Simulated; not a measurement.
**Ni: computed property card**

Ni:
```cif
data_Ni
_chemical_formula_sum 'Ni1'
_space_group_name_H-M_alt 'P 1'
_space_group_IT_number 1
_cell_length_a 2.48798
_cell_length_b 2.48798
_cell_length_c 2.48798
_cell_angle_alpha 60.000
_cell_angle_beta 60.000
_cell_angle_gamma 60.000
loop_
_space_group_symop_operation_xyz
  'x, y, z'
loop_
_atom_site_label
_atom_site_type_symbol
_atom_site_fract_x
_atom_site_fract_y
_atom_site_fract_z
_atom_site_occupancy
Ni1 Ni 0.00000 0.00000 0.00000 1
```
Starting moments (μB, in the order of the atoms Ni): 0.7.

Space group Fm-3m (No. 225), fcc (Cu type); conventional cell a = 3.519 Å, b = 3.519 Å, c = 3.519 Å, α = 90.00°, β = 90.00°, γ = 90.00°.

Method: PBE (plane waves, PAW). Geometry: relaxed at this level of theory. Other levels are named where they apply.

### Cell and energy

| Property | Result |
|---|---|
| Volume per atom | 10.89 Å³ |
| Density | 8.95 g/cm³ |

### Electronic structure

| Item | Result |
|---|---|
| Electronic character | metallic (no gap) |
| Density of states at the Fermi level | 1.7 states/eV per atom (mean over ±0.08 eV) |

### Magnetism

| Item | Value |
|---|---|
| Magnetic order | ferromagnetic |
| Net moment | 0.64 μB per atom |

Measured values beside these (the calculation is for a static lattice, so differences also hold thermal and zero-point effects unless the basis says static lattice):

| quantity | measured | PBE | basis and source |
|---|---|---|---|
| a (Å) | 3.508 | 3.519 | static lattice; 0 K; static lattice: zero-point anharmonic expansion removed; as given in Daniel Mejia-Rodriguez, S. B. Trickey, Physical review. B. (2018), arXiv:1807.09216 |

Symmetry was held in the PBE relaxation. Spin order of the final state: ferromagnetic, chosen from 3 collinear starts compared on coarse meshes (ties went to the first, and starts can fall back to one state), not a proven ground state. Textbook magnetic order: ferromagnetic.

Potentials: the later of the program's two PAW sets.
